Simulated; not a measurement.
# MgSiH (doublet): PBE, BLYP, r2SCAN, B97M-V, PBE0, B3LYP, wB97M-V, B2PLYP over vertical spin and charge gaps, def2-QZVPP, part 2 of 3

Gaussian basis; def2-QZVPP, all electrons in the functionals, frozen cores in the correlation of double hybrids and RPA.

## Step 14: B97M-V, charge 0, doublet

File in.yaml:

```yaml
crystal:
  periodic: [false, false, false]
  atoms:
    - {symbol: Si, position_ang: [0.000000, -0.063331, 1.159273]}
    - {symbol: Mg, position_ang: [0.000000, 0.012806, -1.375338]}
    - {symbol: H, position_ang: [0.000000, 1.455896, 0.861970]}
basis:
  gaussian: {orbitals: "def2-QZVPP.json"}
magnetization: {spin_polarized: true, initial_magnetization: 1}
hamiltonian: {xc: {name: B97M-V}}
```

Command:

```sh
dft run in.yaml --threads 1 --pin off --events-out ev --progress --plain --max-ram 2393MiB
```

Output (excerpt; [...] marks lines left out):

```text
Functional definition: B97M-V
  name "B97M-V"
  cite "Mardirossian & Head-Gordon, J. Chem. Phys. 142, 074111 (2015) doi:10.1063/1.4907719"
  cite "Becke, J. Chem. Phys. 107, 8554 (1997) doi:10.1063/1.475007"
  cite "Vydrov & Van Voorhis, J. Chem. Phys. 133, 244103 (2010) doi:10.1063/1.3521275"
  # Of w^i u^j: cxij and so on, Table III.
[...]
  gx(w, u) = cx00 + cx01*u + cx02*u^2 + (cx10 + cx11*u)*w
[...]
  gos(w, u) = cos00 + cos01*u + cos03*u^3 + cos10*w + cos32*w^3*u^2
[...]
      + integral(e_c_pw_mod_opposite_spin*gos(b97_w_opposite, b97_u_opposite)) + vv10(b, c)
791 factors; their error is unknown
[...]
mean field -13333.39845896 eV, -489.9933556648 hartree, gradient 2.9e-5 eV, S^2 0.820052; 7 other end points of the search recorded, 0 dependent functions left out
reference -13333.39851922 eV, -489.9933578793 hartree; 14, 13 occupied and 149, 150 virtual orbitals, 791 factors
Total energy: -13333.39851922 eV, -489.9933578793 hartree
```

It took 45 s on 1 thread of Arm Neoverse V1, shared host; peak memory 0.41 GiB.

From the report: ⟨S²⟩ of the determinant 0.820 (pure doublet: 0.75).

## Step 15: B97M-V, charge 0, quartet

Changes to in.yaml since step 14:

```diff
@@ -8,3 +8,3 @@
   gaussian: {orbitals: "def2-QZVPP.json"}
-magnetization: {spin_polarized: true, initial_magnetization: 1}
+magnetization: {spin_polarized: true, initial_magnetization: 3}
 hamiltonian: {xc: {name: B97M-V}}
```

Launched as before.

Output (excerpt; [...] marks lines left out):

```text
Functional definition: B97M-V
  name "B97M-V"
  cite "Mardirossian & Head-Gordon, J. Chem. Phys. 142, 074111 (2015) doi:10.1063/1.4907719"
  cite "Becke, J. Chem. Phys. 107, 8554 (1997) doi:10.1063/1.475007"
  cite "Vydrov & Van Voorhis, J. Chem. Phys. 133, 244103 (2010) doi:10.1063/1.3521275"
  # Of w^i u^j: cxij and so on, Table III.
[...]
  gx(w, u) = cx00 + cx01*u + cx02*u^2 + (cx10 + cx11*u)*w
[...]
  gos(w, u) = cos00 + cos01*u + cos03*u^3 + cos10*w + cos32*w^3*u^2
[...]
      + integral(e_c_pw_mod_opposite_spin*gos(b97_w_opposite, b97_u_opposite)) + vv10(b, c)
791 factors; their error is unknown
[...]
mean field -13332.15838656 eV, -489.9477838444 hartree, gradient 2.6e-5 eV, S^2 3.758698; 2 other end points of the search recorded, 0 dependent functions left out
reference -13332.15844875 eV, -489.9477861300 hartree; 15, 12 occupied and 148, 151 virtual orbitals, 791 factors
Total energy: -13332.15844875 eV, -489.9477861300 hartree
```

Run time: 21 s. Hardware: 1 thread of Arm Neoverse V1, shared host; peak memory 0.29 GiB.

From the report: ⟨S²⟩ of the determinant 3.759 (pure quartet: 3.75).

From charge 0, doublet: +28.6 kcal/mol.

## Step 16: B97M-V, charge 1, singlet

Changes to in.yaml since step 15:

```diff
@@ -8,3 +8,4 @@
   gaussian: {orbitals: "def2-QZVPP.json"}
-magnetization: {spin_polarized: true, initial_magnetization: 3}
+total_charge: 1
+magnetization: {spin_polarized: true, initial_magnetization: 0}
 hamiltonian: {xc: {name: B97M-V}}
```

Launched as before.

Output (excerpt; [...] marks lines left out):

```text
Functional definition: B97M-V
  name "B97M-V"
  cite "Mardirossian & Head-Gordon, J. Chem. Phys. 142, 074111 (2015) doi:10.1063/1.4907719"
  cite "Becke, J. Chem. Phys. 107, 8554 (1997) doi:10.1063/1.475007"
  cite "Vydrov & Van Voorhis, J. Chem. Phys. 133, 244103 (2010) doi:10.1063/1.3521275"
  # Of w^i u^j: cxij and so on, Table III.
[...]
  gx(w, u) = cx00 + cx01*u + cx02*u^2 + (cx10 + cx11*u)*w
[...]
  gos(w, u) = cos00 + cos01*u + cos03*u^3 + cos10*w + cos32*w^3*u^2
[...]
      + integral(e_c_pw_mod_opposite_spin*gos(b97_w_opposite, b97_u_opposite)) + vv10(b, c)
791 factors; their error is unknown
[...]
mean field -13326.68124885 eV, -489.7465027463 hartree, gradient 1.1e-5 eV, S^2 0.000000; 5 other end points of the search recorded, 0 dependent functions left out
reference -13326.68130785 eV, -489.7465049145 hartree; 13, 13 occupied and 150, 150 virtual orbitals, 791 factors
Total energy: -13326.68130785 eV, -489.7465049145 hartree
```

Wall time 55 s (1 thread of Arm Neoverse V1, shared host); peak memory 0.44 GiB.

From the report: ⟨S²⟩ of the determinant 0.000 (pure singlet: 0.00).

From charge 0, doublet: +154.9 kcal/mol.

## Step 17: B97M-V, charge 1, triplet

Changes to in.yaml since step 16:

```diff
@@ -9,3 +9,3 @@
 total_charge: 1
-magnetization: {spin_polarized: true, initial_magnetization: 0}
+magnetization: {spin_polarized: true, initial_magnetization: 2}
 hamiltonian: {xc: {name: B97M-V}}
```

Launched as before.

Output (excerpt; [...] marks lines left out):

```text
Functional definition: B97M-V
  name "B97M-V"
  cite "Mardirossian & Head-Gordon, J. Chem. Phys. 142, 074111 (2015) doi:10.1063/1.4907719"
  cite "Becke, J. Chem. Phys. 107, 8554 (1997) doi:10.1063/1.475007"
  cite "Vydrov & Van Voorhis, J. Chem. Phys. 133, 244103 (2010) doi:10.1063/1.3521275"
  # Of w^i u^j: cxij and so on, Table III.
[...]
  gx(w, u) = cx00 + cx01*u + cx02*u^2 + (cx10 + cx11*u)*w
[...]
  gos(w, u) = cos00 + cos01*u + cos03*u^3 + cos10*w + cos32*w^3*u^2
[...]
      + integral(e_c_pw_mod_opposite_spin*gos(b97_w_opposite, b97_u_opposite)) + vv10(b, c)
791 factors; their error is unknown
[...]
mean field -13325.60628910 eV, -489.7069987041 hartree, gradient 3.4e-5 eV, S^2 2.009971; 8 other end points of the search recorded, 0 dependent functions left out
reference -13325.60635637 eV, -489.7070011763 hartree; 14, 12 occupied and 149, 151 virtual orbitals, 791 factors
Total energy: -13325.60635637 eV, -489.7070011763 hartree
```

Run time: 54 s. Hardware: 1 thread of Arm Neoverse V1, shared host; peak memory 0.43 GiB.

From the report: ⟨S²⟩ of the determinant 2.010 (pure triplet: 2.00).

From charge 0, doublet: +179.7 kcal/mol.

## Step 18: PBE0, charge 0, doublet

Changes to in.yaml since step 17:

```diff
@@ -8,4 +8,4 @@
   gaussian: {orbitals: "def2-QZVPP.json"}
-total_charge: 1
-magnetization: {spin_polarized: true, initial_magnetization: 2}
-hamiltonian: {xc: {name: B97M-V}}
+magnetization: {spin_polarized: true, initial_magnetization: 1}
+hamiltonian: {xc: {name: PBE0}}
+output: {orbitals: {seedname: orbitals}}
```

Same command.

Output (excerpt; [...] marks lines left out):

```text
Functional definition: PBE0
  name "PBE0"
  cite "Adamo & Barone, J. Chem. Phys. 110, 6158 (1999) doi:10.1063/1.478522"
  cite "Perdew, Burke & Ernzerhof, Phys. Rev. Lett. 77, 3865 (1996) doi:10.1103/PhysRevLett.77.3865"
  parent pbe
[...]
811 factors; their error is unknown
[...]
mean field -13330.40654168 eV, -489.8834047328 hartree, gradient 2.3e-5 eV, S^2 0.859830; 3 other end points of the search recorded, 0 dependent functions left out
reference -13330.40657278 eV, -489.8834058757 hartree; 14, 13 occupied and 149, 150 virtual orbitals, 811 factors
Total energy: -13330.40657278 eV, -489.8834058757 hartree
```

Wall time 11 s (1 thread of Arm Neoverse V1, shared host); peak memory 0.31 GiB.

From the report: ⟨S²⟩ of the determinant 0.860 (pure doublet: 0.75).

## Step 19: PBE0, charge 0, quartet

Changes to in.yaml since step 18:

```diff
@@ -8,3 +8,3 @@
   gaussian: {orbitals: "def2-QZVPP.json"}
-magnetization: {spin_polarized: true, initial_magnetization: 1}
+magnetization: {spin_polarized: true, initial_magnetization: 3}
 hamiltonian: {xc: {name: PBE0}}
```

Same command.

Output (excerpt; [...] marks lines left out):

```text
Functional definition: PBE0
  name "PBE0"
  cite "Adamo & Barone, J. Chem. Phys. 110, 6158 (1999) doi:10.1063/1.478522"
  cite "Perdew, Burke & Ernzerhof, Phys. Rev. Lett. 77, 3865 (1996) doi:10.1103/PhysRevLett.77.3865"
  parent pbe
[...]
811 factors; their error is unknown
[...]
mean field -13329.28991322 eV, -489.8423693937 hartree, gradient 2.0e-5 eV, S^2 3.758757; 2 other end points of the search recorded, 0 dependent functions left out
reference -13329.28994677 eV, -489.8423706267 hartree; 15, 12 occupied and 148, 151 virtual orbitals, 811 factors
Total energy: -13329.28994677 eV, -489.8423706267 hartree
```

It took 8.5 s on 1 thread of Arm Neoverse V1, shared host; peak memory 0.3 GiB.

From the report: ⟨S²⟩ of the determinant 3.759 (pure quartet: 3.75).

From charge 0, doublet: +25.8 kcal/mol.

## Step 20: PBE0, charge 1, singlet

Changes to in.yaml since step 19:

```diff
@@ -8,3 +8,4 @@
   gaussian: {orbitals: "def2-QZVPP.json"}
-magnetization: {spin_polarized: true, initial_magnetization: 3}
+total_charge: 1
+magnetization: {spin_polarized: true, initial_magnetization: 0}
 hamiltonian: {xc: {name: PBE0}}
```

Launched as before.

Output (excerpt; [...] marks lines left out):

```text
Functional definition: PBE0
  name "PBE0"
  cite "Adamo & Barone, J. Chem. Phys. 110, 6158 (1999) doi:10.1063/1.478522"
  cite "Perdew, Burke & Ernzerhof, Phys. Rev. Lett. 77, 3865 (1996) doi:10.1103/PhysRevLett.77.3865"
  parent pbe
[...]
811 factors; their error is unknown
[...]
mean field -13323.59450335 eV, -489.6330669414 hartree, gradient 4.2e-6 eV, S^2 0.000000; 3 other end points of the search recorded, 0 dependent functions left out
reference -13323.59453356 eV, -489.6330680518 hartree; 13, 13 occupied and 150, 150 virtual orbitals, 811 factors
Total energy: -13323.59453356 eV, -489.6330680518 hartree
```

It took 15 s on 1 thread of Arm Neoverse V1, shared host; peak memory 0.41 GiB.

From the report: ⟨S²⟩ of the determinant 0.000 (pure singlet: 0.00).

From charge 0, doublet: +157.1 kcal/mol.

## Step 21: PBE0, charge 1, triplet

Changes to in.yaml since step 20:

```diff
@@ -9,3 +9,3 @@
 total_charge: 1
-magnetization: {spin_polarized: true, initial_magnetization: 0}
+magnetization: {spin_polarized: true, initial_magnetization: 2}
 hamiltonian: {xc: {name: PBE0}}
```

Launched as before.

Output (excerpt; [...] marks lines left out):

```text
Functional definition: PBE0
  name "PBE0"
  cite "Adamo & Barone, J. Chem. Phys. 110, 6158 (1999) doi:10.1063/1.478522"
  cite "Perdew, Burke & Ernzerhof, Phys. Rev. Lett. 77, 3865 (1996) doi:10.1103/PhysRevLett.77.3865"
  parent pbe
[...]
811 factors; their error is unknown
[...]
mean field -13322.59083105 eV, -489.5961826647 hartree, gradient 1.3e-5 eV, S^2 2.022796; 3 other end points of the search recorded, 0 dependent functions left out
reference -13322.59086549 eV, -489.5961839302 hartree; 14, 12 occupied and 149, 151 virtual orbitals, 811 factors
Total energy: -13322.59086549 eV, -489.5961839302 hartree
```

It took 11 s on 1 thread of Arm Neoverse V1, shared host; peak memory 0.31 GiB.

From the report: ⟨S²⟩ of the determinant 2.023 (pure triplet: 2.00).

From charge 0, doublet: +180.2 kcal/mol.

## Step 22: B3LYP, charge 0, doublet

Changes to in.yaml since step 21:

```diff
@@ -8,5 +8,3 @@
   gaussian: {orbitals: "def2-QZVPP.json"}
-total_charge: 1
-magnetization: {spin_polarized: true, initial_magnetization: 2}
-hamiltonian: {xc: {name: PBE0}}
-output: {orbitals: {seedname: orbitals}}
+magnetization: {spin_polarized: true, initial_magnetization: 1}
+hamiltonian: {xc: {name: B3LYP}}
```

Launched as before.

Output (excerpt; [...] marks lines left out):

```text
Functional definition: B3LYP
  name "B3LYP"
  cite "Stephens, Devlin, Chabalowski & Frisch, J. Phys. Chem. 98, 11623 (1994) doi:10.1021/j100096a001"
  cite "Becke, Phys. Rev. A 38, 3098 (1988) doi:10.1103/PhysRevA.38.3098"
  cite "Lee, Yang & Parr, Phys. Rev. B 37, 785 (1988) doi:10.1103/PhysRevB.37.785"
  cite "Vosko, Wilk & Nusair, Can. J. Phys. 58, 1200 (1980) doi:10.1139/p80-159"
[...]
806 factors; their error is unknown
[...]
mean field -13337.82594321 eV, -490.1560627097 hartree, gradient 1.7e-5 eV, S^2 0.773626; 6 other end points of the search recorded, 0 dependent functions left out
reference -13337.82614560 eV, -490.1560701475 hartree; 14, 13 occupied and 149, 150 virtual orbitals, 806 factors
Total energy: -13337.82614560 eV, -490.1560701475 hartree
```

Run time: 18 s. Hardware: 1 thread of Arm Neoverse V1, shared host; peak memory 0.33 GiB.

From the report: ⟨S²⟩ of the determinant 0.774 (pure doublet: 0.75).

## Step 23: B3LYP, charge 0, quartet

Changes to in.yaml since step 22:

```diff
@@ -8,3 +8,3 @@
   gaussian: {orbitals: "def2-QZVPP.json"}
-magnetization: {spin_polarized: true, initial_magnetization: 1}
+magnetization: {spin_polarized: true, initial_magnetization: 3}
 hamiltonian: {xc: {name: B3LYP}}
```

The command is unchanged.

Output (excerpt; [...] marks lines left out):

```text
Functional definition: B3LYP
  name "B3LYP"
  cite "Stephens, Devlin, Chabalowski & Frisch, J. Phys. Chem. 98, 11623 (1994) doi:10.1021/j100096a001"
  cite "Becke, Phys. Rev. A 38, 3098 (1988) doi:10.1103/PhysRevA.38.3098"
  cite "Lee, Yang & Parr, Phys. Rev. B 37, 785 (1988) doi:10.1103/PhysRevB.37.785"
  cite "Vosko, Wilk & Nusair, Can. J. Phys. 58, 1200 (1980) doi:10.1139/p80-159"
[...]
806 factors; their error is unknown
[...]
mean field -13336.49408476 eV, -490.1071178147 hartree, gradient 3.6e-5 eV, S^2 3.755805; 2 other end points of the search recorded, 0 dependent functions left out
reference -13336.49428575 eV, -490.1071252009 hartree; 15, 12 occupied and 148, 151 virtual orbitals, 806 factors
Total energy: -13336.49428575 eV, -490.1071252009 hartree
```

Wall time 8 s (1 thread of Arm Neoverse V1, shared host); peak memory 0.3 GiB.

From the report: ⟨S²⟩ of the determinant 3.756 (pure quartet: 3.75).

From charge 0, doublet: +30.7 kcal/mol.

## Step 24: B3LYP, charge 1, singlet

Changes to in.yaml since step 23:

```diff
@@ -8,3 +8,4 @@
   gaussian: {orbitals: "def2-QZVPP.json"}
-magnetization: {spin_polarized: true, initial_magnetization: 3}
+total_charge: 1
+magnetization: {spin_polarized: true, initial_magnetization: 0}
 hamiltonian: {xc: {name: B3LYP}}
```

Same command.

Output (excerpt; [...] marks lines left out):

```text
Functional definition: B3LYP
  name "B3LYP"
  cite "Stephens, Devlin, Chabalowski & Frisch, J. Phys. Chem. 98, 11623 (1994) doi:10.1021/j100096a001"
  cite "Becke, Phys. Rev. A 38, 3098 (1988) doi:10.1103/PhysRevA.38.3098"
  cite "Lee, Yang & Parr, Phys. Rev. B 37, 785 (1988) doi:10.1103/PhysRevB.37.785"
  cite "Vosko, Wilk & Nusair, Can. J. Phys. 58, 1200 (1980) doi:10.1139/p80-159"
[...]
806 factors; their error is unknown
[...]
mean field -13331.09896106 eV, -489.9088506754 hartree, gradient 2.2e-5 eV, S^2 0.000000; 2 other end points of the search recorded, 0 dependent functions left out
reference -13331.09917798 eV, -489.9088586473 hartree; 13, 13 occupied and 150, 150 virtual orbitals, 806 factors
Total energy: -13331.09917798 eV, -489.9088586473 hartree
```

Run time: 14 s. Hardware: 1 thread of Arm Neoverse V1, shared host; peak memory 0.4 GiB.

From the report: ⟨S²⟩ of the determinant 0.000 (pure singlet: 0.00).

From charge 0, doublet: +155.1 kcal/mol.

(Part 2 of 3 ends here.)
